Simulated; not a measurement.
TiAl (L1₀ or tetragonal B2): measured values beside static-lattice DFT from the program (plane waves, PAW), each functional on its own relaxed cell.

Basis and source of the measured values:
- c, ΔH_f: temperature not stated; as given in Rajendra R. Zope, Y. Mishin, Physical review. B, Condensed matter (2003), arXiv:cond-mat/0306298

| quantity | measured | PBE | r²SCAN |
|---|---|---|---|
| c (Å) | 4.077 | 4.077 | ___ |
| ΔH_f (eV/atom) | -0.38 | -0.40 | ___ |

Question: Fill in the missing entries.

Answer: 
- c (Å), r²SCAN: 4.066
- ΔH_f (eV/atom), r²SCAN: -0.45

Where the basis is not the static lattice, differences also hold thermal and zero-point effects, which the calculations leave out.

All cells were relaxed under the symmetry of their starts (and spin orders); stability against distortions was not tested throughout. Rows with no word on spin ran without spin polarisation.

Potentials: the later of the program's two PAW sets.

The program is a plane-wave DFT code.

Formation energies count from the lowest solids of the elements computed at the same level, not from gases.
